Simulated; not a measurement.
EuO:
```
CELL_PARAMETERS angstrom
      0.00000     2.48412     2.48412
      2.48412     0.00000     2.48412
      2.48412     2.48412     0.00000
ATOMIC_POSITIONS crystal
  Eu 0.00000 0.00000 0.00000
  O  0.50000 0.50000 0.50000
```
The run started spin-polarised and ended ferromagnetic.

Relaxed with PBEsol.

Task: Which orbitals make up the states near the Fermi level in DFT-PBEsol with PAW potentials?

Result: Within 0.5 eV of the Fermi level: Eu 4f 94 %. Projections are on Löwdin-orthogonalised atomic valence shells; empty p or d shells of many metals are not among them.

Task: Tabulate the density of states.

Result: States/eV per cell of 2 atoms, in 0.25 eV bins, energy from the Fermi level.

```
E (eV)  total  Eu 4f  O 2p  Eu 5d
------  -----  -----  ----  -----
-6.70    0.00   0.00  0.00   0.00
-6.45    0.10   0.00  0.05   0.03
-6.20    0.33   0.00  0.19   0.10
-5.95    0.94   0.01  0.59   0.23
-5.70    1.61   0.03  1.08   0.32
-5.45    1.96   0.04  1.40   0.32
-5.20    3.24   0.05  2.45   0.61
-4.95    3.27   0.06  2.54   0.54
-4.70    3.12   0.08  2.47   0.43
-4.45    3.86   0.14  3.09   0.45
-4.20    4.13   0.17  3.41   0.33
-3.95    1.42   0.03  1.21   0.08
-3.70    0.03   0.00  0.03   0.00
-3.45    0.00   0.00  0.00   0.00
-3.20    0.00   0.00  0.00   0.00
-2.95    0.00   0.00  0.00   0.00
-2.70    0.00   0.00  0.00   0.00
-2.45    0.00   0.00  0.00   0.00
-2.20    0.00   0.00  0.00   0.00
-1.95    0.00   0.00  0.00   0.00
-1.70    0.02   0.00  0.00   0.02
-1.45    0.12   0.02  0.00   0.10
-1.20    0.27   0.09  0.00   0.18
-0.95    0.86   0.56  0.01   0.29
-0.70    2.98   2.66  0.00   0.30
-0.45   12.42  12.24  0.03   0.14
-0.20   10.72  10.30  0.16   0.22
0.05     1.12   0.85  0.09   0.16
0.30     0.47   0.18  0.04   0.24
0.55     0.52   0.14  0.05   0.31
0.80     0.58   0.11  0.05   0.38
1.05     0.65   0.10  0.06   0.45
1.30     0.77   0.10  0.08   0.53
1.55     0.97   0.11  0.10   0.67
1.80     1.15   0.14  0.13   0.77
2.05     1.21   0.15  0.16   0.77
2.30     1.24   0.13  0.21   0.75
2.55     0.93   0.12  0.12   0.54
2.80     1.06   0.14  0.12   0.63
3.05     1.42   0.22  0.15   0.84
3.30     1.75   0.37  0.16   0.97
3.55     2.37   0.82  0.18   1.08
3.80     3.73   2.35  0.15   0.93
4.05     6.45   5.57  0.09   0.61
4.30    10.66   9.77  0.09   0.68
4.55     6.23   5.12  0.23   0.75
4.80     2.63   1.13  0.13   1.13
```

Space group Fm-3m (rock salt). The cell was relaxed with PBEsol under the symmetry of its start. Spin order of the final state: ferromagnetic, chosen from 4 collinear starts compared on coarse meshes (ties went to the first, and starts can fall back to one state), not a proven ground state. Textbook magnetic order: ferromagnetic. Caveat: open 4f shells can settle in a state that is not the lowest. No Hubbard U is applied. The measured gap is 1.12 eV (compiled measured gap; kind and temperature not stated; temperature not stated; sources disagree; as given in Manish Kothakonda, Aaron D. Kaplan, Eric B. Isaacs et al., ACS Materials Au (2022), arXiv:2208.02841), which this level misses. Spin–orbit coupling is left out wherever it is not named.

Potentials: the later of the program's two PAW sets.
